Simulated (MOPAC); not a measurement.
Input for MOPAC: PM7 on NH3 (SMILES N).

```
PM7 1SCF PRECISE CHARGE=0 THREADS=1
H3N

N     -0.02761160 1    -0.09532381 1     0.64327986 1
H      0.65504430 1     0.24667522 1     1.31115156 1
H      0.41783056 1    -0.82509455 1     0.09884847 1
H     -0.24275256 1     0.66623092 1     0.00995532 1
```

The log:

```
*******************************************************************************
 **                                                                           **
 **                              MOPAC v23.2.5                                **
 **                                                                           **
 *******************************************************************************
 ** MOPAC's Digital Object Identifier: https://doi.org/10.5281/zenodo.6511958 **
 **                                                                           **
 ** Please cite the open-source release paper for use of this MOPAC version:  **
 ** J. E. Moussa and J. J. P. Stewart (2026)                                  **
 ** MOPAC: An open-source semiempirical molecular orbital program             **
 ** J. Open Source Softw., 11(119), 8025, https://doi.org/10.21105/joss.08025 **
 *******************************************************************************

                              PM7 CALCULATION RESULTS

 *******************************************************************************
 *  PM7        - The PM7 Hamiltonian to be used
 *
 *
 *
 *                 CHARGE ON SYSTEM = 0
 *
 *
 *
 *  PRECISE    - TIGHTER CRITERIA TO BE USED
 *  1SCF       - DO 1 SCF AND THEN STOP
 *  THREADS=1  - MULTI-THREADING NOT USED
 *  T=         - A TIME OF 172800.0 SECONDS REQUESTED
 *  DUMP=N     - RESTART FILE WRITTEN EVERY 7200.0 SECONDS REQUESTED
 *******************************************************************************
PM7 1SCF PRECISE CHARGE=0 THREADS=1
 H3N

   ATOM   CHEMICAL          X               Y               Z
  NUMBER   SYMBOL      (ANGSTROMS)     (ANGSTROMS)     (ANGSTROMS)

     1       N         -0.02761160  *  -0.09532381  *   0.64327986  *
     2       H          0.65504430  *   0.24667522  *   1.31115156  *
     3       H          0.41783056  *  -0.82509455  *   0.09884847  *
     4       H         -0.24275256  *   0.66623092  *   0.00995532  *



          CARTESIAN COORDINATES

    NO.       ATOM           X           Y           Z

     1         N         -0.0276     -0.0953      0.6433
     2         H          0.6550      0.2467      1.3112
     3         H          0.4178     -0.8251      0.0988
     4         H         -0.2428      0.6662      0.0100

 General Reference for PM7:
 "Optimization of Parameters for Semiempirical Methods VI: More Modifications to the
 NDDO Approximations and Re-optimization of Parameters", J. J. P. Stewart, J. Mol. Mod., 1:32, 19 (2013)
 https://link.springer.com/article/10.1007/s00894-012-1667-x

           Empirical Formula: H3 N  =     4 atoms



      MOLECULAR POINT GROUP   :   C3v


      RHF CALCULATION, NO. OF DOUBLY OCCUPIED LEVELS = 4


 -------------------------------------------------------------------------------
 PM7 1SCF PRECISE CHARGE=0 THREADS=1
 H3N



     1SCF WAS SPECIFIED, SO BFGS WAS NOT USED
     SCF FIELD WAS ACHIEVED


                              PM7 CALCULATION
                                                       MOPAC v23.2.5 Linux




          FINAL HEAT OF FORMATION =         -3.81124 KCAL/MOL =     -15.94625 KJ/MOL


          COSMO AREA              =         47.74 SQUARE ANGSTROMS
          COSMO VOLUME            =         30.02 CUBIC ANGSTROMS

          IONIZATION POTENTIAL    =         10.371197 EV
          HOMO LUMO ENERGIES (EV) =        -10.371  4.514
          NO. OF FILLED LEVELS    =          4
          MOLECULAR WEIGHT        =         17.0304         POINT GROUP:  C3v

          MOLECULAR DIMENSIONS (Angstroms)

            Atom       Atom       Distance
            H     4    H     2     1.63560
            H     3    H     2     1.41516
            H     4    N     1     0.37016


          SCF CALCULATIONS        =          1





   ATOM   CHEMICAL          X               Y               Z
  NUMBER   SYMBOL      (ANGSTROMS)     (ANGSTROMS)     (ANGSTROMS)

     1       N         -0.02761160  *  -0.09532381  *   0.64327986  *
     2       H          0.65504430  *   0.24667522  *   1.31115156  *
     3       H          0.41783056  *  -0.82509455  *   0.09884847  *
     4       H         -0.24275256  *   0.66623092  *   0.00995532  *

                             CARTESIAN COORDINATES

   1    N       -0.027611600    -0.095323810     0.643279860
   2    H        0.655044300     0.246675220     1.311151560
   3    H        0.417830560    -0.825094550     0.098848470
   4    H       -0.242752560     0.666230920     0.009955320


           Empirical Formula: H3 N  =     4 atoms



      MOLECULAR POINT GROUP   :   C3v


                  EIGENVALUES
 -35.44656 -16.00891 -16.00286 -10.37120   4.51404   6.68224   6.68295


              NET ATOMIC CHARGES AND DIPOLE CONTRIBUTIONS

  ATOM NO.   TYPE          CHARGE      No. of ELECS.   s-Pop       p-Pop
    1          N          -0.702268        5.7023     1.64410     4.05817
    2          H           0.234301        0.7657     0.76570
    3          H           0.233970        0.7660     0.76603
    4          H           0.233997        0.7660     0.76600
 DIPOLE           X         Y         Z       TOTAL
 POINT-CHG.     1.027     0.421    -0.572     1.249
 HYBRID         0.926     0.379    -0.518     1.127
 SUM            1.953     0.800    -1.090     2.376


          ATOMIC ORBITAL ELECTRON POPULATIONS

     Atom    s        px        py        pz
    1  N   1.64410   1.51735   1.24737   1.29345
    2  H   0.76570
    3  H   0.76603
    4  H   0.76600

 **********************
 *                    *
 * JOB ENDED NORMALLY *
 *                    *
 **********************




 == MOPAC DONE ==
```

The run finished.

Cost: around 0.020 core-seconds (rough).
